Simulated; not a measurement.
With plane-wave PAW LDA, Zn in the hcp (Mg type) structure (P6_3/mmc) relaxes to a = 2.549 Å, c = 4.863 Å.

Electronic character: metallic (no gap).

Measured, for comparison: V (Å³/atom) 14.86 [static lattice; 0 K; as given in K. Lejaeghere, V. Van Speybroeck, G. Van Oost et al., Critical reviews in solid state and materials sciences (2013), arXiv:1204.2733] against 13.68. The calculation is for a static lattice.

Symmetry was held in the LDA relaxation. Axis ratios of metals converge slowly with the k-mesh, so a and c are less sure than the volume.

Potentials: the earlier of the program's two PAW sets. The files were generated under PBE; for other functionals the program regenerates the frozen cores, and for LDA and PBEsol the local potential too.
